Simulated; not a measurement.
YSi2 in space group P6/mmm (No. 191; Y on 1a, Si on 2d), DFT-LDA with PAW potentials, all energies at zero smearing, with the estimated change up to a 700 eV cutoff added, with one set of potentials and settings (totals compare only within such a set). Cell of 3 atoms (1 Y, 2 Si): -4964.734 eV.

| element | reference phase | E (eV/atom) |
|---|---|---|
| Y | P6_3/mmc, 2 atoms in the cell | -3745.5584 |
| Si | Fd-3m, 2 atoms in the cell | -608.6481 |

Formation energy per atom, worked out: (-4964.734 − 1×(-3745.5584) − 2×(-608.6481))/3 = -0.627 eV/atom (-60 kJ per mol of atoms), at 0 K, without zero-point energy or fitted corrections.

Measured, for comparison: ΔH_f (eV/atom) -0.64 [room temperature; 298 K; as given in Amanda Wang, Ryan Kingsbury, Matthew McDermott et al., Scientific Reports (2021), doi:10.1038/s41598-021-94550-5] against -0.63. The calculation is for a static lattice.

Its axis ratio c/a = 0.96 departs by over 6 % from that of the usual cell of this phase: another minimum, or an error of the functional. The cell was relaxed with LDA under the symmetry of its start. At this level the phase is mechanically unstable. No spin polarisation was allowed. The references are the lowest solids computed at this level, not always the standard phases.

Potentials: the later of the program's two PAW sets.
